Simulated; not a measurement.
With the unnamed program at the HSE06 level (PAW), BeTe in the zinc blende structure (F-43m) relaxes to a = 5.631 Å. Be has 4 nearest neighbours from 2.44 Å (tetrahedral); Te has 4 nearest neighbours from 2.44 Å (tetrahedral).

The Kohn–Sham gap is 2.66 eV (indirect). The valence maximum lies at Γ and the conduction minimum at X (3 equivalent valleys). Gap from HSE06 with spin–orbit coupling: 2.34 eV (at the special points and the edges found without it).

An equation-of-state fit gives a bulk modulus of 60.8 GPa. Bader charges are Be +1.53, Te -1.53 e.

Measured, for comparison: gap (eV) 2.80 [temperature not stated; as given in arXiv:1807.05623] against 2.66 (2.34 with spin–orbit coupling); a (Å) 5.626 [temperature not stated; as given in Fabio Bernardini, Maria Peressi, Vincenzo Fiorentini, Physical review. B, Condensed matter (2000), arXiv:cond-mat/0007180] against 5.631; B₀ (GPa) 67.0 [room temperature; as given in arXiv:2303.01780] against 60.8. The calculation is for a static lattice.

The HSE06 relaxation kept the symmetry of its start. The hybrid was solved on a coarse mesh, the path and, where they were found, the r²SCAN edge points; its band edges are the extreme levels among these. Spin–orbit coupling is left out wherever it is not named.

Potentials: the earlier of the program's two PAW sets. The files were generated under PBE; for other functionals the program regenerates the frozen cores, and for LDA and PBEsol the local potential too.
